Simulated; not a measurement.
# C3H4OS: one molecule under many settings, part 2 of 2

Gaussian basis; the settings change from run to run. The steps go on from the part before.

## (7) PBEsol/cc-pVTZ-DK

Set apart from the defaults: charge +1, multiplicity 2, restricted open-shell orbitals, high accuracy, the search for lower states set to off.

Input file in.yaml:

```yaml
crystal:
  periodic: [false, false, false]
  atoms:
    - {symbol: C, position_ang: [1.292293, -0.144557, -0.947127]}
    - {symbol: C, position_ang: [0.373893, -0.541035, -0.073161]}
    - {symbol: C, position_ang: [-0.698579, 0.322262, 0.420287]}
    - {symbol: O, position_ang: [-1.469664, -0.338499, 1.285899]}
    - {symbol: S, position_ang: [-0.975403, 1.879925, 0.015542]}
    - {symbol: H, position_ang: [1.278657, 0.866948, -1.338499]}
    - {symbol: H, position_ang: [2.069369, -0.818916, -1.285070]}
    - {symbol: H, position_ang: [0.375682, -1.550168, 0.326803]}
    - {symbol: H, position_ang: [-2.157750, 0.277840, 1.578026]}
basis:
  gaussian: {orbitals: cc-pVTZ-DK}
total_charge: 1
magnetization: {spin_polarized: false, initial_magnetization: 1}
hamiltonian: {xc: {name: PBEsol}}
accuracy: high
scf: {lower_state_search: off}
output: {forces: true}
```

Command:

```bash
$ dft run in.yaml --threads 2 --pin off --events-out ev --progress --plain --max-ram 4352MiB
```

The log of the run:

```text
Functional definition: PBEsol
  name "PBEsol"
  cite "Perdew et al., Phys. Rev. Lett. 100, 136406 (2008) doi:10.1103/PhysRevLett.100.136406"
  cite "Perdew, Burke & Ernzerhof, Phys. Rev. Lett. 77, 3865 (1996) doi:10.1103/PhysRevLett.77.3865"
  parent pbesol
  exchange = pbesol_x
  correlation = pbesol_c
these checks for a lower state are left out or cut short: stability, starts, cluster_reference, orbital_swaps, neighbouring_geometries, increment
3731 factors; integrals over basis functions are off by at most 8.5e-9 eV
mean field evaluation 1: about -16002.5930 eV, gradient 1.1e2 eV
mean field evaluation 2: about -16002.5887 eV, gradient 1.1e2 eV
mean field evaluation 4: about -16018.7731 eV, gradient 7.3e1 eV
mean field evaluation 8: about -16034.8951 eV, gradient 7.1e0 eV
mean field evaluation 16: about -16035.0480 eV, gradient 1.6e-2 eV
mean field -16035.04803014 eV, -589.2771461619 hartree, gradient 2.5e-8 eV, S^2 0.750000; 0 other end points of the search recorded, 0 dependent functions left out
the calculation of the forces begins
reference -16035.04803352 eV, -589.2771462859 hartree; 23, 22 occupied and 187, 188 virtual orbitals, 3731 factors
Total energy: -16035.04803352 eV, -589.2771462859 hartree
Relativity: scalar
Atom 0 at     1.292293    -0.144557    -0.947127 Å, force     0.166072     0.292039    -0.245068 eV/Å
Atom 1 at     0.373893    -0.541035    -0.073161 Å, force    -0.631485     0.600614     0.253364 eV/Å
Atom 2 at    -0.698579     0.322262     0.420287 Å, force     0.775785    -2.980320     0.584150 eV/Å
Atom 3 at    -1.469664    -0.338499     1.285899 Å, force     0.532145     0.747611    -0.711962 eV/Å
Atom 4 at    -0.975403     1.879925     0.015542 Å, force    -0.210730     1.420348    -0.403567 eV/Å
Atom 5 at     1.278657     0.866948    -1.338499 Å, force     0.191684     0.320388    -0.276430 eV/Å
Atom 6 at     2.069369    -0.818916    -1.285070 Å, force     0.269535    -0.163802    -0.145244 eV/Å
Atom 7 at     0.375682    -1.550168     0.326803 Å, force    -0.206127    -0.304600     0.279770 eV/Å
Atom 8 at    -2.157750     0.277840     1.578026 Å, force    -0.886879     0.067722     0.664986 eV/Å
Dipole moment:    -0.044033     0.114756    -0.011045 e Å
Checks for a lower state left out: stability, starts, cluster_reference, orbital_swaps, neighbouring_geometries, increment
```

It took 27 s on 2 threads of Arm Neoverse V2, shared host; peak memory 0.87 GiB.

Largest force 3.135 eV/Å.

## (8) B2GP-PLYP/6-31G

Set apart from the defaults: multiplicity 3.

Edit in.yaml of step 7 so:

```diff
@@ -13,8 +13,5 @@
 basis:
-  gaussian: {orbitals: cc-pVTZ-DK}
-total_charge: 1
-magnetization: {spin_polarized: false, initial_magnetization: 1}
-hamiltonian: {xc: {name: PBEsol}}
-accuracy: high
-scf: {lower_state_search: off}
+  gaussian: {orbitals: 6-31G}
+magnetization: {spin_polarized: true, initial_magnetization: 2}
+hamiltonian: {xc: {name: B2GP-PLYP}}
 output: {forces: true}
```

Same command.

The log of the run:

```text
Functional definition: B2GP-PLYP
  name "B2GP-PLYP"
  cite "Karton, Tarnopolsky, Lamère, Schatz & Martin, J. Phys. Chem. A 112, 12868 (2008) doi:10.1021/jp801805p"
  cite "Becke, Phys. Rev. A 38, 3098 (1988) doi:10.1103/PhysRevA.38.3098"
  cite "Lee, Yang & Parr, Phys. Rev. B 37, 785 (1988) doi:10.1103/PhysRevB.37.785"
  parameter a = 0.65
  parameter c = 0.36
  exchange = (1 - a)*b88_x + a*exact_x
  correlation = (1 - c)*lyp_c + c*(mp2_os + mp2_ss)
724 factors; integrals over basis functions are off by at most 2.2e-4 eV
mean field evaluation 1: about -16027.6469 eV, gradient 2.8e1 eV
mean field evaluation 2: about -16027.6513 eV, gradient 2.8e1 eV
mean field evaluation 4: about -16032.0490 eV, gradient 2.8e0 eV
mean field evaluation 8: about -16032.2255 eV, gradient 3.4e-1 eV
mean field evaluation 16: about -16032.2285 eV, gradient 2.5e-3 eV
mean field evaluation 32: about -16032.2285 eV, gradient 1.0e-5 eV
mean field -16032.22853996 eV, -589.1735318087 hartree, gradient 3.8e-6 eV, S^2 2.084555; 3 other end points of the search recorded, 0 dependent functions left out
9 core orbitals not correlated: weight in the atoms' cores, before any rotation towards them, 1.000 or more for the frozen orbitals, at most 0.000 for the correlated occupied ones
reference -16032.22863669 eV, -589.1735353636 hartree; 15, 13 occupied and 33, 35 virtual orbitals, 724 factors
second order -12.74997716 eV of doubles, -0.00000000 eV of singles
the calculation of the forces begins
Total energy: -16036.81862847 eV, -589.3422144502 hartree
Atom 0 at     1.292293    -0.144557    -0.947127 Å, force     1.436198     0.335364    -1.254093 eV/Å
Atom 1 at     0.373893    -0.541035    -0.073161 Å, force    -2.067217     1.081499     1.182873 eV/Å
Atom 2 at    -0.698579     0.322262     0.420287 Å, force     4.744260    -6.089533    -1.277957 eV/Å
Atom 3 at    -1.469664    -0.338499     1.285899 Å, force    -2.536222    -0.496208     2.179066 eV/Å
Atom 4 at    -0.975403     1.879925     0.015542 Å, force    -0.884448     5.375937    -1.452628 eV/Å
Atom 5 at     1.278657     0.866948    -1.338499 Å, force     0.246563    -0.054153    -0.170534 eV/Å
Atom 6 at     2.069369    -0.818916    -1.285070 Å, force     0.023107     0.191383    -0.094474 eV/Å
Atom 7 at     0.375682    -1.550168     0.326803 Å, force    -0.187463     0.102103     0.105225 eV/Å
Atom 8 at    -2.157750     0.277840     1.578026 Å, force    -0.774779    -0.446393     0.782522 eV/Å
Dipole moment:    -0.224982     0.180343     0.103949 e Å
```

Run time: 9.5 s. Hardware: 2 threads of Arm Neoverse V2, shared host.

Largest force 7.825 eV/Å, dipole 1.47 D, ⟨S²⟩ 2.085.

## (9) PBEsol/6-31G*

This run has charge +1, multiplicity 2, atoms shaken by 0.08 Å, D4 dispersion, high accuracy.

Input file in.yaml:

```yaml
crystal:
  periodic: [false, false, false]
  atoms:
    - {symbol: C, position_ang: [1.364235, -0.202210, -0.932193]}
    - {symbol: C, position_ang: [0.400745, -0.557525, 0.141028]}
    - {symbol: C, position_ang: [-0.758668, 0.521641, 0.514848]}
    - {symbol: O, position_ang: [-1.455849, -0.350030, 1.388345]}
    - {symbol: S, position_ang: [-0.882641, 1.919889, -0.128315]}
    - {symbol: H, position_ang: [1.279183, 0.790748, -1.283701]}
    - {symbol: H, position_ang: [2.027509, -1.025828, -1.206606]}
    - {symbol: H, position_ang: [0.276365, -1.514682, 0.311236]}
    - {symbol: H, position_ang: [-2.203076, 0.230186, 1.523375]}
basis:
  gaussian: {orbitals: "6-31G*"}
total_charge: 1
magnetization: {spin_polarized: true, initial_magnetization: 1}
hamiltonian: {xc: {name: PBEsol}, dispersion: d4}
accuracy: high
```

The command is unchanged.

The log of the run:

```text
Functional definition: PBEsol
  name "PBEsol"
  cite "Perdew et al., Phys. Rev. Lett. 100, 136406 (2008) doi:10.1103/PhysRevLett.100.136406"
  cite "Perdew, Burke & Ernzerhof, Phys. Rev. Lett. 77, 3865 (1996) doi:10.1103/PhysRevLett.77.3865"
  parent pbesol
  exchange = pbesol_x
  correlation = pbesol_c
1945 factors; integrals over basis functions are off by at most 3.9e-9 eV
mean field evaluation 1: about -15977.9604 eV, gradient 6.3e1 eV
mean field evaluation 2: about -15822.7298 eV, gradient 1.7e2 eV
mean field evaluation 4: about -15990.8575 eV, gradient 3.8e1 eV
mean field evaluation 8: about -15997.8102 eV, gradient 2.1e0 eV
mean field evaluation 16: about -15997.8263 eV, gradient 1.1e-2 eV
mean field evaluation 32: about -15997.8263 eV, gradient 3.3e-8 eV
mean field -15997.82630816 eV, -587.9092731086 hartree, gradient 3.3e-8 eV, S^2 0.754276; 4 other end points of the search recorded, 0 dependent functions left out
reference -15997.82631069 eV, -587.9092732016 hartree; 23, 22 occupied and 64, 65 virtual orbitals, 1945 factors
Total energy: -15997.88291139 eV, -587.9113532392 hartree
```

Run time: 11 s. Hardware: 2 threads of Arm Neoverse V2, shared host.

⟨S²⟩ 0.754.

## (10) revPBE0/cc-pVDZ

Set apart from the defaults: charge +1, multiplicity 2, D3(BJ) with three-body dispersion.

Input file in.yaml:

```yaml
crystal:
  periodic: [false, false, false]
  atoms:
    - {symbol: C, position_ang: [1.292293, -0.144557, -0.947127]}
    - {symbol: C, position_ang: [0.373893, -0.541035, -0.073161]}
    - {symbol: C, position_ang: [-0.698579, 0.322262, 0.420287]}
    - {symbol: O, position_ang: [-1.469664, -0.338499, 1.285899]}
    - {symbol: S, position_ang: [-0.975403, 1.879925, 0.015542]}
    - {symbol: H, position_ang: [1.278657, 0.866948, -1.338499]}
    - {symbol: H, position_ang: [2.069369, -0.818916, -1.285070]}
    - {symbol: H, position_ang: [0.375682, -1.550168, 0.326803]}
    - {symbol: H, position_ang: [-2.157750, 0.277840, 1.578026]}
basis:
  gaussian: {orbitals: cc-pVDZ}
total_charge: 1
magnetization: {spin_polarized: true, initial_magnetization: 1}
hamiltonian: {xc: {name: revPBE0}, dispersion: d3bjatm}
```

Launched as before.

The log of the run:

```text
Functional definition: revPBE0
  name "revPBE0"
  cite "Zhang & Yang, Phys. Rev. Lett. 80, 890 (1998) doi:10.1103/PhysRevLett.80.890"
  cite "Adamo & Barone, J. Chem. Phys. 110, 6158 (1999) doi:10.1063/1.478522"
  cite "Perdew, Burke & Ernzerhof, Phys. Rev. Lett. 77, 3865 (1996) doi:10.1103/PhysRevLett.77.3865"
  parameter a = 0.25
  parameter kappa = 1.245
  parameter beta = 0.06672455060314922
  exchange = (1 - a)*pbe_x(kappa = kappa, mu = beta*pi^2/3) + a*exact_x
  correlation = pbe_c(beta = beta)
889 factors; integrals over basis functions are off by at most 1.0e-3 eV
mean field evaluation 1: about -16029.3796 eV, gradient 5.6e1 eV
mean field evaluation 2: about -15987.4432 eV, gradient 1.1e2 eV
mean field evaluation 4: about -16044.4675 eV, gradient 1.1e1 eV
mean field evaluation 8: about -16045.2322 eV, gradient 7.4e-1 eV
mean field evaluation 16: about -16045.2364 eV, gradient 1.0e-2 eV
mean field evaluation 32: about -16045.2364 eV, gradient 2.8e-5 eV
mean field -16045.23644642 eV, -589.6515635541 hartree, gradient 2.1e-5 eV, S^2 0.756404; 2 other end points of the search recorded, 0 dependent functions left out
reference -16045.23647491 eV, -589.6515646010 hartree; 23, 22 occupied and 71, 72 virtual orbitals, 889 factors
Total energy: -16045.69143414 eV, -589.6682840442 hartree
```

It took 6 s on 2 threads of Arm Neoverse V2, shared host.

⟨S²⟩ 0.756.

## (11) The runs in one table

```tsv
level	charge	multiplicity	geometry	functions	energy (eV)	time
LC-wPBE/aug-cc-pVTZ	0	3	scaled	326	-16050.650	47 s
B97/x2c-TZVPPall	0	1	scaled, point charge	222	-16079.947	2.8 s
r2SCAN50/def2-mTZVP	0	3	relaxed	115	-16051.929	10 s
CCSD(T)/def2-mTZVP	0	1	relaxed	115	-16031.491	13 s
B2GP-PLYP/cc-pVTZ	-1	2	relaxed	210	-16050.547	26 s
PBEsol/cc-pVTZ-DK	1	2	relaxed	210	-16035.048	27 s
B2GP-PLYP/6-31G	0	3	relaxed	57	-16036.819	9.5 s
PBEsol/6-31G*	1	2	shaken	87	-15997.883	11 s
revPBE0/cc-pVDZ	1	2	relaxed	94	-16045.691	6 s
```

## (12) Summary of results

What follows sums up all 2 parts.

| quantity | value |
| --- | --- |
| runs | 9 |
| quickest | B97/x2c-TZVPPall, 2.8 s |
| slowest | LC-wPBE/aug-cc-pVTZ, 47 s |

In words: The runs differ in state or geometry as well as level, so their energies can't be set against each other. LC-wPBE/aug-cc-pVTZ took 17 times as long as B97/x2c-TZVPPall. The jobs differ in tasks and options as well as level.
